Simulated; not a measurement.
**Si₂H₂ (triplet): PBE, r2SCAN, PBE0, B3LYP, wB97M-V, B2PLYP over vertical spin and charge gaps, cc-pVTZ**

How well do these functionals follow the top wave-function level for Si₂H₂ (triplet) over vertical spin and charge gaps?

The runs use an electronic-structure code, Gaussian basis; cc-pVTZ, all electrons in the functionals, frozen cores in the correlation of double hybrids and RPA.

Plan: PBE, r2SCAN, PBE0, B3LYP, wB97M-V, B2PLYP, at charge 0, triplet; charge 0, singlet; charge 0, quintet; charge 1, doublet; charge 1, quartet.

7 further runs of the same task are left out: 1 for a known fault of the program, 6 set aside as unsound or not needed.

## (1) The geometry

The geometry is a PBE0/def2-TZVP stationary point (not a proven minimum).

4 atoms, charge 0, spin multiplicity 3.

Atoms are counted from 1 here; the program's logs count them from 0.

Bond lengths: Si1–Si2 2.273 Å, Si1–H3 1.514 Å, Si2–H4 1.514 Å. Angles: Si2–Si1–H3 104.6°, Si1–Si2–H4 104.6°.

No dispersion term is added; wB97M-V holds VV10 nonlocal correlation. B3LYP takes the VWN-RPA correlation.

The geometry shown and the zero of energy belong to the point charge 0, triplet. The yardstick, UCCSDT(Q), and other wave-function levels (R restricted, U unrestricted, valence and pair active spaces) come from earlier runs.

## (2) PBE, charge 0, triplet

in.yaml reads:

```yaml
crystal:
  periodic: [false, false, false]
  atoms:
    - {symbol: Si, position_ang: [0.000000, -0.135595, 1.128508]}
    - {symbol: Si, position_ang: [0.000000, 0.135595, -1.128508]}
    - {symbol: H, position_ang: [0.000000, 1.273421, 1.682307]}
    - {symbol: H, position_ang: [0.000000, -1.273421, -1.682307]}
basis:
  gaussian: {orbitals: cc-pVTZ}
magnetization: {spin_polarized: true, initial_magnetization: 2}
hamiltonian: {xc: {name: PBE}}
output: {orbitals: {seedname: orbitals}}
```

Started as:

```bash
$ dft run in.yaml --threads 2 --pin off --events-out ev --progress --plain --max-ram 24576MiB --backend cuda --devices 0, --max-vram 18GiB
```

Standard output, cut to the lines that bear on the results:

```text
Functional definition: PBE
  name "PBE"
  cite "Perdew, Burke & Ernzerhof, Phys. Rev. Lett. 77, 3865 (1996) doi:10.1103/PhysRevLett.77.3865"
  parent pbe
[...]
670 factors; their error is unknown
[...]
mean field -15776.76672002 eV, -579.7854830841 hartree, gradient 3.6e-6 eV, S^2 2.006564; 1 other end points of the search recorded, 0 dependent functions left out
reference -15776.76675086 eV, -579.7854842177 hartree; 16, 14 occupied and 80, 82 virtual orbitals, 670 factors
Total energy: -15776.76675086 eV, -579.7854842177 hartree
```

Run time: 2.8 s. Hardware: 1 × H100 (card shared with other runs) with 2 threads of AMD EPYC 7R13, shared host; peak host memory 0.73 GiB.

From the report: ⟨S²⟩ of the determinant 2.007 (pure triplet: 2.00).

## (3) PBE, charge 0, singlet

Edit in.yaml of step 2 so:

```diff
@@ -9,3 +9,3 @@
   gaussian: {orbitals: cc-pVTZ}
-magnetization: {spin_polarized: true, initial_magnetization: 2}
+magnetization: {spin_polarized: true, initial_magnetization: 0}
 hamiltonian: {xc: {name: PBE}}
```

Started as:

```bash
$ dft run in.yaml --threads 1 --pin off --events-out ev --progress --plain --max-ram 4096MiB --backend cpu
```

Standard output, cut to the lines that bear on the results:

```text
Functional definition: PBE
  name "PBE"
  cite "Perdew, Burke & Ernzerhof, Phys. Rev. Lett. 77, 3865 (1996) doi:10.1103/PhysRevLett.77.3865"
  parent pbe
[...]
670 factors; their error is unknown
[...]
mean field -15776.73007503 eV, -579.7841364057 hartree, gradient 7.6e-6 eV, S^2 0.865408; 13 other end points of the search recorded, 0 dependent functions left out
reference -15776.73010537 eV, -579.7841375206 hartree; 15, 15 occupied and 81, 81 virtual orbitals, 670 factors
Total energy: -15776.73010537 eV, -579.7841375206 hartree
```

It took 13 s on 1 thread of AMD EPYC 7R13, shared host.

From the report: ⟨S²⟩ of the determinant 0.865 (pure singlet: 0.00). The determinant is far from a pure spin state, so its energy mixes those of several spin states (harmless only where they are near-degenerate, as at dissociation).

From charge 0, triplet: +0.037 eV.

## (4) PBE, charge 0, quintet

Edit in.yaml of step 3 so:

```diff
@@ -9,3 +9,3 @@
   gaussian: {orbitals: cc-pVTZ}
-magnetization: {spin_polarized: true, initial_magnetization: 0}
+magnetization: {spin_polarized: true, initial_magnetization: 4}
 hamiltonian: {xc: {name: PBE}}
```

Started as:

```bash
$ dft run in.yaml --threads 2 --pin off --events-out ev --progress --plain --max-ram 24576MiB --backend cuda --devices 0, --max-vram 18GiB
```

Standard output, cut to the lines that bear on the results:

```text
Functional definition: PBE
  name "PBE"
  cite "Perdew, Burke & Ernzerhof, Phys. Rev. Lett. 77, 3865 (1996) doi:10.1103/PhysRevLett.77.3865"
  parent pbe
[...]
670 factors; their error is unknown
[...]
mean field -15774.08792853 eV, -579.6870393128 hartree, gradient 2.8e-5 eV, S^2 6.006417; 3 other end points of the search recorded, 0 dependent functions left out
reference -15774.08796450 eV, -579.6870406345 hartree; 17, 13 occupied and 79, 83 virtual orbitals, 670 factors
Total energy: -15774.08796450 eV, -579.6870406345 hartree
```

Wall time 3.7 s (1 × H100 (card shared with other runs) with 2 threads of AMD EPYC 7R13, shared host); peak host memory 0.74 GiB.

From the report: ⟨S²⟩ of the determinant 6.006 (pure quintet: 6.00).

From charge 0, triplet: +2.679 eV.

## (5) PBE, charge 1, doublet

Edit in.yaml of step 4 so:

```diff
@@ -9,3 +9,4 @@
   gaussian: {orbitals: cc-pVTZ}
-magnetization: {spin_polarized: true, initial_magnetization: 4}
+total_charge: 1
+magnetization: {spin_polarized: true, initial_magnetization: 1}
 hamiltonian: {xc: {name: PBE}}
```

Launched as before.

Standard output, cut to the lines that bear on the results:

```text
Functional definition: PBE
  name "PBE"
  cite "Perdew, Burke & Ernzerhof, Phys. Rev. Lett. 77, 3865 (1996) doi:10.1103/PhysRevLett.77.3865"
  parent pbe
[...]
670 factors; their error is unknown
[...]
mean field -15768.70318340 eV, -579.4891535789 hartree, gradient 1.3e-5 eV, S^2 0.754771; 5 other end points of the search recorded, 0 dependent functions left out
reference -15768.70321745 eV, -579.4891548303 hartree; 15, 14 occupied and 81, 82 virtual orbitals, 670 factors
Total energy: -15768.70321745 eV, -579.4891548303 hartree
```

Wall time 5.5 s (1 × H100 (card shared with other runs) with 2 threads of AMD EPYC 7R13, shared host); peak host memory 0.74 GiB.

From the report: ⟨S²⟩ of the determinant 0.755 (pure doublet: 0.75).

From charge 0, triplet: +8.064 eV.

## (6) PBE, charge 1, quartet

Edit in.yaml of step 5 so:

```diff
@@ -10,3 +10,3 @@
 total_charge: 1
-magnetization: {spin_polarized: true, initial_magnetization: 1}
+magnetization: {spin_polarized: true, initial_magnetization: 3}
 hamiltonian: {xc: {name: PBE}}
```

The command is unchanged.

Standard output, cut to the lines that bear on the results:

```text
Functional definition: PBE
  name "PBE"
  cite "Perdew, Burke & Ernzerhof, Phys. Rev. Lett. 77, 3865 (1996) doi:10.1103/PhysRevLett.77.3865"
  parent pbe
[...]
670 factors; their error is unknown
[...]
mean field -15767.63385974 eV, -579.4498566595 hartree, gradient 1.7e-5 eV, S^2 3.753730; 3 other end points of the search recorded, 0 dependent functions left out
reference -15767.63389722 eV, -579.4498580368 hartree; 16, 13 occupied and 80, 83 virtual orbitals, 670 factors
Total energy: -15767.63389722 eV, -579.4498580368 hartree
```

Wall time 2.5 s (1 × H100 (card shared with other runs) with 2 threads of AMD EPYC 7R13, shared host); peak host memory 0.74 GiB.

From the report: ⟨S²⟩ of the determinant 3.754 (pure quartet: 3.75).

From charge 0, triplet: +9.133 eV.

## (7) r2SCAN, charge 0, triplet

Edit in.yaml of step 6 so:

```diff
@@ -9,5 +9,4 @@
   gaussian: {orbitals: cc-pVTZ}
-total_charge: 1
-magnetization: {spin_polarized: true, initial_magnetization: 3}
-hamiltonian: {xc: {name: PBE}}
-output: {orbitals: {seedname: orbitals}}
+magnetization: {spin_polarized: true, initial_magnetization: 2}
+hamiltonian: {xc: {name: r2SCAN}}
+output: {forces: true}
```

Launched as before.

Standard output:

```text
Functional definition: r2SCAN
  name "r2SCAN"
  cite "Furness, Kaplan, Ning, Perdew & Sun, J. Phys. Chem. Lett. 11, 8208 (2020) doi:10.1021/acs.jpclett.0c02405"
  cite "Furness, Kaplan, Ning, Perdew & Sun, J. Phys. Chem. Lett. 11, 9248 (2020) doi:10.1021/acs.jpclett.0c03077"
  parent r2scan
  parameter k0 = 0.174
  parameter k1 = 0.065
  parameter a1 = 4.9479
  exchange = r2scan_x(k0 = k0, k1 = k1, a1 = a1)
  correlation = r2scan_c
670 factors; their error is unknown
mean field evaluation 1: about -15782.6643 eV, gradient 9.1e0 eV
mean field evaluation 2: about -15783.1363 eV, gradient 5.5e0 eV
mean field evaluation 4: about -15783.3967 eV, gradient 4.2e-1 eV
mean field evaluation 8: about -15783.3550 eV, gradient 9.6e-2 eV
mean field evaluation 16: about -15783.3550 eV, gradient 2.0e-5 eV
mean field -15783.35502971 eV, -580.0275989996 hartree, gradient 2.0e-5 eV, S^2 2.016193; 1 other end points of the search recorded, 0 dependent functions left out
the calculation of the forces begins
reference -15783.35504120 eV, -580.0275994219 hartree; 16, 14 occupied and 80, 82 virtual orbitals, 670 factors
Total energy: -15783.35504120 eV, -580.0275994219 hartree
Atom 0 at     0.000000    -0.135595     1.128508 Å, force     0.000000    -0.011892     0.046352 eV/Å
Atom 1 at     0.000000     0.135595    -1.128508 Å, force     0.000000     0.011892    -0.046352 eV/Å
Atom 2 at     0.000000     1.273421     1.682307 Å, force    -0.000000     0.029756     0.033707 eV/Å
Atom 3 at     0.000000    -1.273421    -1.682307 Å, force    -0.000000    -0.029756    -0.033707 eV/Å
Dipole moment:    -0.000000     0.000000     0.000000 e Å
```

Wall time 3.8 s (1 × H100 (card shared with other runs) with 2 threads of AMD EPYC 7R13, shared host); peak host memory 0.76 GiB.

From the report: ⟨S²⟩ of the determinant 2.016 (pure triplet: 2.00).

## (8) r2SCAN, charge 0, singlet

Edit in.yaml of step 7 so:

```diff
@@ -9,4 +9,3 @@
   gaussian: {orbitals: cc-pVTZ}
-magnetization: {spin_polarized: true, initial_magnetization: 2}
+magnetization: {spin_polarized: true, initial_magnetization: 0}
 hamiltonian: {xc: {name: r2SCAN}}
-output: {forces: true}
```

Started as:

```bash
$ dft run in.yaml --threads 1 --pin off --events-out ev --progress --plain --max-ram 4096MiB --backend cpu
```

Standard output, cut to the lines that bear on the results:

```text
Functional definition: r2SCAN
  name "r2SCAN"
  cite "Furness, Kaplan, Ning, Perdew & Sun, J. Phys. Chem. Lett. 11, 8208 (2020) doi:10.1021/acs.jpclett.0c02405"
  cite "Furness, Kaplan, Ning, Perdew & Sun, J. Phys. Chem. Lett. 11, 9248 (2020) doi:10.1021/acs.jpclett.0c03077"
  parent r2scan
[...]
670 factors; their error is unknown
[...]
mean field -15783.35993545 eV, -580.0277792821 hartree, gradient 6.6e-6 eV, S^2 1.024560; 12 other end points of the search recorded, 0 dependent functions left out
reference -15783.35994681 eV, -580.0277796995 hartree; 15, 15 occupied and 81, 81 virtual orbitals, 670 factors
Total energy: -15783.35994681 eV, -580.0277796995 hartree
```

Run time: 31 s. Hardware: 1 thread of AMD EPYC 7R13, shared host.

From the report: ⟨S²⟩ of the determinant 1.025 (pure singlet: 0.00). The determinant is far from a pure spin state, so its energy mixes those of several spin states (harmless only where they are near-degenerate, as at dissociation).

From charge 0, triplet: -0.005 eV.

## (9) r2SCAN, charge 0, quintet

Edit in.yaml of step 8 so:

```diff
@@ -9,3 +9,4 @@
   gaussian: {orbitals: cc-pVTZ}
-magnetization: {spin_polarized: true, initial_magnetization: 0}
+magnetization: {spin_polarized: true, initial_magnetization: 4}
 hamiltonian: {xc: {name: r2SCAN}}
+output: {forces: true}
```

Started as:

```bash
$ dft run in.yaml --threads 2 --pin off --events-out ev --progress --plain --max-ram 24576MiB --backend cuda --devices 0, --max-vram 18GiB
```

Standard output:

```text
Functional definition: r2SCAN
  name "r2SCAN"
  cite "Furness, Kaplan, Ning, Perdew & Sun, J. Phys. Chem. Lett. 11, 8208 (2020) doi:10.1021/acs.jpclett.0c02405"
  cite "Furness, Kaplan, Ning, Perdew & Sun, J. Phys. Chem. Lett. 11, 9248 (2020) doi:10.1021/acs.jpclett.0c03077"
  parent r2scan
  parameter k0 = 0.174
  parameter k1 = 0.065
  parameter a1 = 4.9479
  exchange = r2scan_x(k0 = k0, k1 = k1, a1 = a1)
  correlation = r2scan_c
670 factors; their error is unknown
mean field evaluation 1: about -15780.0248 eV, gradient 1.0e1 eV
mean field evaluation 2: about -15780.6833 eV, gradient 5.9e0 eV
mean field evaluation 4: about -15781.0131 eV, gradient 2.9e-1 eV
mean field evaluation 8: about -15780.9718 eV, gradient 2.3e-2 eV
mean field evaluation 16: about -15780.9718 eV, gradient 1.7e-5 eV
mean field -15780.97184784 eV, -579.9400186811 hartree, gradient 1.7e-5 eV, S^2 6.011642; 0 other end points of the search recorded, 0 dependent functions left out
the calculation of the forces begins
reference -15780.97186015 eV, -579.9400191336 hartree; 17, 13 occupied and 79, 83 virtual orbitals, 670 factors
Total energy: -15780.97186015 eV, -579.9400191336 hartree
Atom 0 at     0.000000    -0.135595     1.128508 Å, force     0.000000     1.119408     1.294453 eV/Å
Atom 1 at     0.000000     0.135595    -1.128508 Å, force     0.000000    -1.119408    -1.294453 eV/Å
Atom 2 at     0.000000     1.273421     1.682307 Å, force    -0.000000    -0.509140     0.457235 eV/Å
Atom 3 at     0.000000    -1.273421    -1.682307 Å, force    -0.000000     0.509140    -0.457235 eV/Å
Dipole moment:     0.000000     0.000000     0.000000 e Å
```

Wall time 3.9 s (1 × H100 (card shared with other runs) with 2 threads of AMD EPYC 7R13, shared host); peak host memory 0.76 GiB.

From the report: ⟨S²⟩ of the determinant 6.012 (pure quintet: 6.00).

From charge 0, triplet: +2.383 eV.

## (10) r2SCAN, charge 1, doublet

Edit in.yaml of step 9 so:

```diff
@@ -9,3 +9,4 @@
   gaussian: {orbitals: cc-pVTZ}
-magnetization: {spin_polarized: true, initial_magnetization: 4}
+total_charge: 1
+magnetization: {spin_polarized: true, initial_magnetization: 1}
 hamiltonian: {xc: {name: r2SCAN}}
```

Launched as before.

Standard output:

```text
Functional definition: r2SCAN
  name "r2SCAN"
  cite "Furness, Kaplan, Ning, Perdew & Sun, J. Phys. Chem. Lett. 11, 8208 (2020) doi:10.1021/acs.jpclett.0c02405"
  cite "Furness, Kaplan, Ning, Perdew & Sun, J. Phys. Chem. Lett. 11, 9248 (2020) doi:10.1021/acs.jpclett.0c03077"
  parent r2scan
  parameter k0 = 0.174
  parameter k1 = 0.065
  parameter a1 = 4.9479
  exchange = r2scan_x(k0 = k0, k1 = k1, a1 = a1)
  correlation = r2scan_c
670 factors; their error is unknown
mean field evaluation 1: about -15773.5288 eV, gradient 1.4e1 eV
mean field evaluation 2: about -15774.0082 eV, gradient 1.2e1 eV
mean field evaluation 4: about -15775.1831 eV, gradient 5.2e-1 eV
mean field evaluation 8: about -15775.1416 eV, gradient 1.0e-1 eV
mean field evaluation 16: about -15775.1417 eV, gradient 6.6e-5 eV
mean field evaluation 32: about -15775.1416 eV, gradient 1.1e-1 eV
mean field evaluation 64: about -15775.0124 eV, gradient 8.6e-1 eV
mean field -15775.15776618 eV, -579.7263551211 hartree, gradient 2.1e-5 eV, S^2 0.990250; 9 other end points of the search recorded, 0 dependent functions left out
the calculation of the forces begins
reference -15775.15777870 eV, -579.7263555812 hartree; 15, 14 occupied and 81, 82 virtual orbitals, 670 factors
WARN: the results are in doubt because the forces break the atoms' symmetry
Total energy: -15775.15777870 eV, -579.7263555812 hartree
Atom 0 at     0.000000    -0.135595     1.128508 Å, force     0.000000     1.373918    -0.746600 eV/Å
Atom 1 at     0.000000     0.135595    -1.128508 Å, force     0.000000    -1.329159     0.728313 eV/Å
Atom 2 at     0.000000     1.273421     1.682307 Å, force    -0.000000    -0.438835     0.578178 eV/Å
Atom 3 at     0.000000    -1.273421    -1.682307 Å, force    -0.000000     0.394076    -0.559891 eV/Å
Dipole moment:    -0.000000    -0.007586    -0.006314 e Å
In doubt: the forces break the atoms' symmetry
```

Run time: 4.7 s. Hardware: 1 × H100 (card shared with other runs) with 2 threads of AMD EPYC 7R13, shared host; peak host memory 0.76 GiB.

From the report: ⟨S²⟩ of the determinant 0.990 (pure doublet: 0.75). The program marks this result as in doubt; its last lines say why.

From charge 0, triplet: +8.197 eV.

## (11) r2SCAN, charge 1, quartet

Edit in.yaml of step 10 so:

```diff
@@ -10,4 +10,3 @@
 total_charge: 1
-magnetization: {spin_polarized: true, initial_magnetization: 1}
+magnetization: {spin_polarized: true, initial_magnetization: 3}
 hamiltonian: {xc: {name: r2SCAN}}
-output: {forces: true}
```

The command is unchanged.

Standard output, cut to the lines that bear on the results:

```text
Functional definition: r2SCAN
  name "r2SCAN"
  cite "Furness, Kaplan, Ning, Perdew & Sun, J. Phys. Chem. Lett. 11, 8208 (2020) doi:10.1021/acs.jpclett.0c02405"
  cite "Furness, Kaplan, Ning, Perdew & Sun, J. Phys. Chem. Lett. 11, 9248 (2020) doi:10.1021/acs.jpclett.0c03077"
  parent r2scan
[...]
670 factors; their error is unknown
[...]
mean field -15774.32227615 eV, -579.6956514289 hartree, gradient 1.6e-5 eV, S^2 3.757010; 0 other end points of the search recorded, 0 dependent functions left out
reference -15774.32228917 eV, -579.6956519074 hartree; 16, 13 occupied and 80, 83 virtual orbitals, 670 factors
Total energy: -15774.32228917 eV, -579.6956519074 hartree
```

Wall time 2.1 s (1 × H100 (card shared with other runs) with 2 threads of AMD EPYC 7R13, shared host); peak host memory 0.76 GiB.

From the report: ⟨S²⟩ of the determinant 3.757 (pure quartet: 3.75).

From charge 0, triplet: +9.033 eV.

## (12) PBE0, charge 0, triplet

Edit in.yaml of step 11 so:

```diff
@@ -9,4 +9,4 @@
   gaussian: {orbitals: cc-pVTZ}
-total_charge: 1
-magnetization: {spin_polarized: true, initial_magnetization: 3}
-hamiltonian: {xc: {name: r2SCAN}}
+magnetization: {spin_polarized: true, initial_magnetization: 2}
+hamiltonian: {xc: {name: PBE0}}
+output: {forces: true, orbitals: {seedname: orbitals}}
```

Same command.

Standard output, cut to the lines that bear on the results:

```text
Functional definition: PBE0
  name "PBE0"
  cite "Adamo & Barone, J. Chem. Phys. 110, 6158 (1999) doi:10.1063/1.478522"
  cite "Perdew, Burke & Ernzerhof, Phys. Rev. Lett. 77, 3865 (1996) doi:10.1103/PhysRevLett.77.3865"
  parent pbe
[...]
688 factors; their error is unknown
[...]
mean field -15778.16073652 eV, -579.8367122457 hartree, gradient 8.2e-6 eV, S^2 2.013641; 2 other end points of the search recorded, 0 dependent functions left out
[...]
Total energy: -15778.16075982 eV, -579.8367131020 hartree
Atom 0 at     0.000000    -0.135595     1.128508 Å, force     0.000000    -0.039865     0.036797 eV/Å
Atom 1 at     0.000000     0.135595    -1.128508 Å, force     0.000000     0.039865    -0.036797 eV/Å
Atom 2 at     0.000000     1.273421     1.682307 Å, force    -0.000000     0.041071     0.022848 eV/Å
Atom 3 at     0.000000    -1.273421    -1.682307 Å, force    -0.000000    -0.041071    -0.022848 eV/Å
Dipole moment:    -0.000000     0.000000     0.000000 e Å
```

It took 3.3 s on 1 × H100 (card shared with other runs) with 2 threads of AMD EPYC 7R13, shared host; peak host memory 0.77 GiB.

From the report: ⟨S²⟩ of the determinant 2.014 (pure triplet: 2.00).

## (13) PBE0, charge 0, singlet

Edit in.yaml of step 12 so:

```diff
@@ -9,4 +9,4 @@
   gaussian: {orbitals: cc-pVTZ}
-magnetization: {spin_polarized: true, initial_magnetization: 2}
+magnetization: {spin_polarized: true, initial_magnetization: 0}
 hamiltonian: {xc: {name: PBE0}}
-output: {forces: true, orbitals: {seedname: orbitals}}
+output: {orbitals: {seedname: orbitals}}
```

Started as:

```bash
$ dft run in.yaml --threads 1 --pin off --events-out ev --progress --plain --max-ram 4096MiB --backend cpu
```

Standard output, cut to the lines that bear on the results:

```text
Functional definition: PBE0
  name "PBE0"
  cite "Adamo & Barone, J. Chem. Phys. 110, 6158 (1999) doi:10.1063/1.478522"
  cite "Perdew, Burke & Ernzerhof, Phys. Rev. Lett. 77, 3865 (1996) doi:10.1103/PhysRevLett.77.3865"
  parent pbe
[...]
688 factors; their error is unknown
[...]
mean field -15778.09907125 eV, -579.8344460888 hartree, gradient 8.7e-7 eV, S^2 1.024353; 11 other end points of the search recorded, 0 dependent functions left out
reference -15778.09909409 eV, -579.8344469280 hartree; 15, 15 occupied and 81, 81 virtual orbitals, 688 factors
Total energy: -15778.09909409 eV, -579.8344469280 hartree
```

Run time: 20 s. Hardware: 1 thread of AMD EPYC 7R13, shared host.

From the report: ⟨S²⟩ of the determinant 1.024 (pure singlet: 0.00). The determinant is far from a pure spin state, so its energy mixes those of several spin states (harmless only where they are near-degenerate, as at dissociation).

From charge 0, triplet: +0.062 eV.

## (14) PBE0, charge 0, quintet

Edit in.yaml of step 13 so:

```diff
@@ -9,4 +9,4 @@
   gaussian: {orbitals: cc-pVTZ}
-magnetization: {spin_polarized: true, initial_magnetization: 0}
+magnetization: {spin_polarized: true, initial_magnetization: 4}
 hamiltonian: {xc: {name: PBE0}}
-output: {orbitals: {seedname: orbitals}}
+output: {forces: true, orbitals: {seedname: orbitals}}
```

Started as:

```bash
$ dft run in.yaml --threads 2 --pin off --events-out ev --progress --plain --max-ram 24576MiB --backend cuda --devices 0, --max-vram 18GiB
```

Standard output, cut to the lines that bear on the results:

```text
Functional definition: PBE0
  name "PBE0"
  cite "Adamo & Barone, J. Chem. Phys. 110, 6158 (1999) doi:10.1063/1.478522"
  cite "Perdew, Burke & Ernzerhof, Phys. Rev. Lett. 77, 3865 (1996) doi:10.1103/PhysRevLett.77.3865"
  parent pbe
[...]
688 factors; their error is unknown
[...]
mean field -15775.67326397 eV, -579.7452993156 hartree, gradient 1.6e-5 eV, S^2 6.007139; 0 other end points of the search recorded, 0 dependent functions left out
[...]
Total energy: -15775.67329101 eV, -579.7453003092 hartree
Atom 0 at     0.000000    -0.135595     1.128508 Å, force     0.000000     1.082867     1.272747 eV/Å
Atom 1 at     0.000000     0.135595    -1.128508 Å, force     0.000000    -1.082867    -1.272747 eV/Å
Atom 2 at     0.000000     1.273421     1.682307 Å, force    -0.000000    -0.482124     0.458232 eV/Å
Atom 3 at     0.000000    -1.273421    -1.682307 Å, force    -0.000000     0.482124    -0.458232 eV/Å
Dipole moment:     0.000000     0.000000     0.000000 e Å
```

Run time: 5.5 s. Hardware: 1 × H100 (card shared with other runs) with 2 threads of AMD EPYC 7R13, shared host; peak host memory 0.76 GiB.

From the report: ⟨S²⟩ of the determinant 6.007 (pure quintet: 6.00).

From charge 0, triplet: +2.487 eV.

(Part 1 of 3 ends here.)
